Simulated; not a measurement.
**C₃H₆O: up Jacob's ladder to CCSD(T)**

Aim: compute C₃H₆O with functionals from several rungs and with coupled cluster. The yardstick is the atomisation energy at the CCSD(T) limit.

Method: functionals in def2-TZVPP, the program's frozen cores in correlated methods; program: unnamed code, Gaussian basis.

The runs, in order: LDA (SPW92), PBE-D4, revPBE-D4, BLYP-D4, r2SCAN-D4, B97M-V, PBE0-D4, B3LYP-D4, r2SCANh-D4, r2SCAN0-D4, HSE06-D4, BHLYP-D4, CAM-B3LYP-D4, LC-ωPBE, ωB97X-V, ωB97M-V, B2PLYP, PBE-QIDH; CCSD(T)/def2-SVP; CCSD(T)/def2-TZVPP; MP2/def2-QZVPP; extrapolation to the limit; RPA on PBE.

## Step 1: The geometry

An earlier PBE0-D4 in a triple-zeta def2 set relaxation fixed the geometry.

SMILES `C1COC1`, 10 atoms, charge 0, spin multiplicity 1.

Atoms are counted from 1 here; the program's logs count them from 0.

Bond lengths: C1–C2 1.531 Å, C1–C4 1.531 Å, C1–H5 1.089 Å, C1–H6 1.089 Å, C2–O3 1.434 Å, C2–H7 1.095 Å, C2–H8 1.094 Å, O3–C4 1.434 Å, C4–H9 1.095 Å, C4–H10 1.094 Å. Angles: C2–C1–C4 84.4°, C2–C1–H5 115.0°, C2–C1–H6 115.8°, C4–C1–H5 115.0°, C4–C1–H6 115.8°, H5–C1–H6 109.3°, C1–C2–O3 91.9°, C1–C2–H7 115.4°, C1–C2–H8 116.1°, O3–C2–H7 111.7°, O3–C2–H8 111.8°, H7–C2–H8 109.0°, C2–O3–C4 91.7°, C1–C4–O3 91.9°, C1–C4–H9 115.4°, C1–C4–H10 116.1°, O3–C4–H9 111.7°, O3–C4–H10 111.8° and more.

## Step 2: LDA

This LDA is Slater exchange with PW92 correlation.

The input, in.yaml:

```yaml
crystal:
  periodic: [false, false, false]
  atoms:
    - {symbol: C, position_ang: [-0.590745, 0.512457, -0.078955]}
    - {symbol: C, position_ang: [-0.411137, -1.001883, 0.062371]}
    - {symbol: O, position_ang: [1.017643, -0.879386, 0.075854]}
    - {symbol: C, position_ang: [0.938109, 0.550601, 0.002336]}
    - {symbol: H, position_ang: [-1.008667, 0.838875, -1.030247]}
    - {symbol: H, position_ang: [-1.120554, 1.004403, 0.735367]}
    - {symbol: H, position_ang: [-0.789260, -1.435464, 0.994360]}
    - {symbol: H, position_ang: [-0.759417, -1.608583, -0.779373]}
    - {symbol: H, position_ang: [1.349756, 1.025760, 0.899190]}
    - {symbol: H, position_ang: [1.457372, 0.942120, -0.878001]}
basis:
  gaussian: {orbitals: def2-TZVPP}
hamiltonian: {xc: lda}
output: {orbitals: {seedname: orbitals}}
```

Command:

```
> dft run in.yaml --threads 2 --pin off --events-out ev --progress --plain --max-ram 4352MiB
```

The runs that follow: PBE-D4 (GGA); revPBE-D4 (GGA); BLYP-D4 (GGA); r2SCAN-D4 (meta-GGA); B97M-V (meta-GGA); B3LYP-D4 (hybrid); r2SCANh-D4 (hybrid); r2SCAN0-D4 (hybrid); HSE06-D4 (hybrid); BHLYP-D4 (hybrid); CAM-B3LYP-D4 (range-separated); LC-ωPBE (range-separated); ωB97X-V (range-separated); ωB97M-V (range-separated); B2PLYP (double hybrid); PBE-QIDH (double hybrid); CCSD(T) in def2-SVP; CCSD(T) in def2-TZVPP; MP2 in def2-QZVPP; RPA on PBE orbitals.

Before running them: what should the planned runs give, taken together? Wanted: atomisation energy, CCSD(T)/CBS; farthest beyond LDA; mean size of error, GGA; mean size of error, meta-GGA; mean size of error, hybrid; mean size of error, range-separated; mean size of error, double hybrid; gap, smallest and largest; T1 diagnostic.

As calculated:

| quantity | value |
| --- | --- |
| atomisation energy, CCSD(T)/CBS | 946.6 kcal/mol |
| functionals within 4.7 kcal/mol (0.5 %) | revPBE-D4, BLYP-D4, r2SCAN-D4, B97M-V, B3LYP-D4, r2SCANh-D4, ωB97X-V, ωB97M-V, PBE-QIDH |
| farthest beyond LDA | BHLYP-D4 (-29.6 kcal/mol) |
| mean size of error, GGA | 9.8 kcal/mol |
| mean size of error, meta-GGA | 1.8 kcal/mol |
| mean size of error, hybrid | 10.2 kcal/mol |
| mean size of error, range-separated | 4.5 kcal/mol |
| mean size of error, double hybrid | 4.8 kcal/mol |
| gap, smallest and largest | 6.01 eV (LDA (SPW92)), 13.39 eV (LC-ωPBE) |
| T1 diagnostic | 0.0100 |
| triples share of the correlation energy | 3.8 % |

**Reading.** LDA overbinds by 146.8 kcal/mol (16 %). PBE-D4 misses by +26.0 kcal/mol. Double hybrids carry the basis error of their MP2 part in triple zeta, and no dispersion term here, so their miss is partly the set-up's. The rungs meta-GGA, range-separated miss on average by less than the doubt on the reference (4.7 kcal/mol), so they tie. Misses under about 4.7 kcal/mol are within the doubt on the reference itself, which lacks core-valence correlation, relativity and higher excitations. Hartree-Fock recovers 73 % of the binding; the rest is correlation. CCSD(T) in def2-SVP is off by -40.8 kcal/mol, more than most functionals: a good method in a small basis is no reference. Orbital gaps span 6.0 to 13.4 eV; exact exchange widens them. Against the measured enthalpy of formation, CCSD(T)/CBS is off by +1.9 kcal/mol and PBE-D4 by -24.1 kcal/mol. Left out at every level are anharmonicity, which would lower the calculated values a little, and the spin-orbit lowering of the C, O atoms, which would raise them a little; core-valence correlation, missing in the reference, would lower it.

**Sources of the measured values.**

From CRC Handbook of Chemistry and Physics, for the gas of C3H6O at 298.15 K: enthalpy of formation -80.5 kJ/mol.
